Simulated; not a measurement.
According to DFT-r²SCAN with PAW potentials, SnO2 in the rutile structure (P4_2/mnm) relaxes to a = 4.758 Å, c = 3.200 Å. Sn has 6 nearest neighbours from 2.06 Å (octahedral); O has 3 nearest neighbours from 2.06 Å (trigonal planar). Its formation energy from the elements is -177 kJ/mol-atom, with no fitted shifts.

It is gapped at this level: 1.79 eV (direct). The valence maximum lies at Γ and the conduction minimum at Γ.

Measured, for comparison: a (Å) 4.737 [room temperature; as given in Zenji Hiroi, Progress in Solid State Chemistry (2015), arXiv:1503.02262] against 4.758; c (Å) 3.186 [room temperature; as given in Zenji Hiroi, Progress in Solid State Chemistry (2015), arXiv:1503.02262] against 3.200. The calculation is for a static lattice.

The r²SCAN relaxation kept the symmetry of its start. The references are the lowest solids computed at this level, not always the standard phases (solids in place of the gases). Scalar-relativistic: spin–orbit coupling is off unless named, which matters more the heavier the elements.

Potentials: the earlier of the program's two PAW sets. The files were generated under PBE; for other functionals the program regenerates the frozen cores, and for LDA and PBEsol the local potential too.
